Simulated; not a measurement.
Rock-salt CsF, treated with PBEsol (PAW).

Run with plane-wave cutoff 520 eV, 10×10×10 k mesh, Fermi–Dirac smearing 0.01 eV, scalar-relativistic PAW data made under PBE.

The cell is scaled about its equilibrium volume:

```json
[
 {"V (Å³/atom)": "24.828", "P (GPa)": "1.85", "direct gap at Γ (eV)": "6.114", "smallest gap on the k mesh (eV)": "5.522"},
 {"V (Å³/atom)": "25.356", "P (GPa)": "1.16", "direct gap at Γ (eV)": "6.003", "smallest gap on the k mesh (eV)": "5.525"},
 {"V (Å³/atom)": "25.884", "P (GPa)": "0.54", "direct gap at Γ (eV)": "5.897", "smallest gap on the k mesh (eV)": "5.454"},
 {"V (Å³/atom)": "26.412", "P (GPa)": "0.00", "direct gap at Γ (eV)": "5.796", "smallest gap on the k mesh (eV)": "5.386"},
 {"V (Å³/atom)": "26.941", "P (GPa)": "-0.48", "direct gap at Γ (eV)": "5.699", "smallest gap on the k mesh (eV)": "5.320"},
 {"V (Å³/atom)": "27.469", "P (GPa)": "-0.91", "direct gap at Γ (eV)": "5.607", "smallest gap on the k mesh (eV)": "5.256"},
 {"V (Å³/atom)": "27.997", "P (GPa)": "-1.28", "direct gap at Γ (eV)": "5.518", "smallest gap on the k mesh (eV)": "5.195"}
]
```

The fundamental gap (5.39 eV at the equilibrium volume, with added k points) lies elsewhere than Γ–Γ.

Measured, for comparison: band gap 9.9 eV (temperature not stated, no zero-point or thermal correction, our sources range from 9.90 to 10.00; as tabulated in Aguado et al. (1998), arXiv:cond-mat/9809176).

Spin–orbit coupling is not included.
